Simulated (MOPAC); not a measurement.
MOPAC input (AM1):

```
AM1 FORCE THERMO(298,298) PRECISE LET CHARGE=-1 GEO-OK AUX(PRECISION=9) THREADS=1
C2H6N

C     1.16528819 1   -0.37321920 1    0.02462620 1
C    -0.11065105 1    0.51159214 1    0.01122340 1
N    -1.34879780 1   -0.09606333 1    0.05052482 1
H     2.08828853 1    0.25530667 1    0.02160152 1
H     1.18223316 1   -1.01691185 1    0.93442827 1
H     1.19030180 1   -1.03479717 1   -0.87272092 1
H     0.08654862 1    1.20069686 1   -0.89847455 1
H    -0.02164167 1    1.19717629 1    0.90935818 1
H    -1.44531703 1   -0.69994202 1   -0.74123803 1
```

Output:

```
 *******************************************************************************
 **                                                                           **
 **                              MOPAC v23.2.5                                **
 **                                                                           **
 *******************************************************************************
 ** MOPAC's Digital Object Identifier: https://doi.org/10.5281/zenodo.6511958 **
 **                                                                           **
 ** Please cite the open-source release paper for use of this MOPAC version:  **
 ** J. E. Moussa and J. J. P. Stewart (2026)                                  **
 ** MOPAC: An open-source semiempirical molecular orbital program             **
 ** J. Open Source Softw., 11(119), 8025, https://doi.org/10.21105/joss.08025 **
 *******************************************************************************

                              AM1 CALCULATION RESULTS

 *******************************************************************************
 *  AM1        - The AM1 Hamiltonian to be used
 *  GEO-OK     - OVERRIDE INTERATOMIC DISTANCE AND OTHER SAFETY CHECKS
 *
 *
 *
 *                 CHARGE ON SYSTEM = -1
 *
 *
 *
 *  LET        - OVERRIDE SOME SAFETY CHECKS
 *  PRECISE    - TIGHTER CRITERIA TO BE USED
 *  FORCE      - FORCE CALCULATION SPECIFIED
 *  AUX        - OUTPUT AUXILIARY INFORMATION
 *  THERMO     - THERMODYNAMIC QUANTITIES TO BE CALCULATED
 *******************************************************************************
AM1 FORCE THERMO(298,298) PRECISE LET CHARGE=-1 GEO-OK AUX(PRECISION=9) THREADS=1
 C2H6N

   ATOM   CHEMICAL          X               Y               Z
  NUMBER   SYMBOL      (ANGSTROMS)     (ANGSTROMS)     (ANGSTROMS)

     1       C          1.16528819  *  -0.37321920  *   0.02462620  *
     2       C         -0.11065105  *   0.51159214  *   0.01122340  *
     3       N         -1.34879780  *  -0.09606333  *   0.05052482  *
     4       H          2.08828853  *   0.25530667  *   0.02160152  *
     5       H          1.18223316  *  -1.01691185  *   0.93442827  *
     6       H          1.19030180  *  -1.03479717  *  -0.87272092  *
     7       H          0.08654862  *   1.20069686  *  -0.89847455  *
     8       H         -0.02164167  *   1.19717629  *   0.90935818  *
     9       H         -1.44531703  *  -0.69994202  *  -0.74123803  *

          CARTESIAN COORDINATES

    NO.       ATOM           X           Y           Z

     1         C          1.1653     -0.3732      0.0246
     2         C         -0.1107      0.5116      0.0112
     3         N         -1.3488     -0.0961      0.0505
     4         H          2.0883      0.2553      0.0216
     5         H          1.1822     -1.0169      0.9344
     6         H          1.1903     -1.0348     -0.8727
     7         H          0.0865      1.2007     -0.8985
     8         H         -0.0216      1.1972      0.9094
     9         H         -1.4453     -0.6999     -0.7412
[...]
 FORCE CONSTANT      3.6442

 VIBRATION         17   17A          ATOM PAIR     ENERGY CONTRIBUTION    RADIAL
 FREQUENCY          2946.39         C 2 -- H 8         +94.3% ( 97.1%)    100.0%
 TRANSITION DIPOLE   0.6820         C 2 -- H 7          +3.2% ( 18.0%)     45.2%
 TRAVEL (Ang.)       0.1641         C 1 -- H 6          +0.8% (  8.7%)     94.1%
 REDUCED MASS        0.8498         C 1 -- C 2          +0.7% (  8.4%)      5.8%
 EFFECTIVE MASS      1.3024
 FORCE CONSTANT      4.3466

 VIBRATION         18   18A          ATOM PAIR     ENERGY CONTRIBUTION    RADIAL
 FREQUENCY          3044.79         C 1 -- H 4         +73.9% ( 88.3%)     99.5%
 TRANSITION DIPOLE   0.5914         C 1 -- H 6         +15.5% ( 40.4%)     86.2%
 TRAVEL (Ang.)       0.1926         C 1 -- H 5          +9.2% ( 31.1%)     76.1%
 REDUCED MASS        0.5970         C 1 -- C 2          +0.9% (  9.9%)      0.5%
 EFFECTIVE MASS      1.4703
 FORCE CONSTANT      3.2610

 VIBRATION         19   19A          ATOM PAIR     ENERGY CONTRIBUTION    RADIAL
 FREQUENCY          3060.61         C 1 -- H 5         +49.9% ( 72.7%)     97.9%
 TRANSITION DIPOLE   0.4114         C 1 -- H 6         +47.4% ( 70.9%)     97.2%
 TRAVEL (Ang.)       0.2109         C 1 -- H 4          +1.4% ( 12.2%)     13.0%
 REDUCED MASS        0.4953         C 1 -- C 2          +0.9% (  9.9%)      0.0%
 EFFECTIVE MASS      1.4766
 FORCE CONSTANT      2.7337

 VIBRATION         20   20A          ATOM PAIR     ENERGY CONTRIBUTION    RADIAL
 FREQUENCY          3144.48         C 1 -- H 5         +41.2% ( 61.8%)     98.2%
 TRANSITION DIPOLE   0.2097         C 1 -- H 6         +36.1% ( 57.9%)     97.6%
 TRAVEL (Ang.)       0.2502         C 1 -- H 4         +22.4% ( 45.6%)     95.1%
 REDUCED MASS        0.3426         C 1 -- C 2          +0.2% (  4.3%)     91.6%
 EFFECTIVE MASS      1.1175
 FORCE CONSTANT      1.9957

 VIBRATION         21   21A          ATOM PAIR     ENERGY CONTRIBUTION    RADIAL
 FREQUENCY          3367.94         N 3 -- H 9         +99.4% (100.0%)     99.7%
 TRANSITION DIPOLE   0.8596         C 2 -- N 3          +0.6% (  7.5%)     17.8%
 TRAVEL (Ang.)       0.1460
 REDUCED MASS        0.9392
 EFFECTIVE MASS      1.3984
 FORCE CONSTANT      6.2766

      SYMMETRY NUMBER FOR POINT-GROUP C1  =  1

          SYSTEM IS A GROUND STATE

 C2H6N

          MOLECULE IS NOT LINEAR

          THERE ARE 21 GENUINE VIBRATIONS IN THIS SYSTEM
          THIS THERMODYNAMICS CALCULATION IS LIMITED TO
          MOLECULES WHICH HAVE NO INTERNAL ROTATIONS

                    CALCULATED THERMODYNAMIC PROPERTIES
                                          *
   TEMP. (K)   PARTITION FUNCTION   H.O.F.    ENTHALPY  HEAT CAPACITY ENTROPY
                                   KCAL/MOL   CAL/MOLE    CAL/K/MOL  CAL/K/MOL

 298.00  VIB.     0.2572D+01                   908.4731     7.3141     4.9261
         ROT.     0.1660D+05                   888.2803     2.9808    22.2907
         INT.     0.4270D+05                  1796.7534    10.2949    27.2168
         TRA.     0.2829D+27                  1480.4672     4.9680    37.2737
         TOT.                       24.939    3277.2205    15.2629    64.4905

   *: NOTE: HEATS OF FORMATION ARE RELATIVE TO THE
            ELEMENTS IN THEIR STANDARD STATE AT 298K
              (=  Standard Enthalpy of Formation).

            Hvib:  Zero-point energy is not included.
                   frequencies of less than zero cm-1 are not included.
            Hrot = (3/2)RT
            Htra = (3/2)RT + pV = (5/2)RT

            Heat capacity is Cp, not Cv

          For more information, see: HTTP://OpenMOPAC.net/Manual/thermochemistry.html

           FORCE CONSTANT IN CARTESIAN COORDINATES (Millidynes/A)

    ATOM   CHEMICAL       X               Y               Z
   NUMBER   SYMBOL  FORCE CONSTANT  FORCE CONSTANT  FORCE CONSTANT

      1       C        7.045780        8.095504        7.929976
      2       C        6.972515        9.609777        7.258195
      3       N        3.673267        8.603565        5.257504
      4       H        1.296931        4.671299        0.677234
      5       H        1.283804        1.822954        3.625694
      6       H        1.288335        1.592323        3.837094
      7       H        1.025407        1.920370        2.656462
      8       H        1.144808        1.857588        3.433350
      9       H        0.718467        2.502132        4.114201

 **********************
 *                    *
 * JOB ENDED NORMALLY *
 *                    *
 **********************

 == MOPAC DONE ==
```

The dipole moment of an ion depends on the origin.
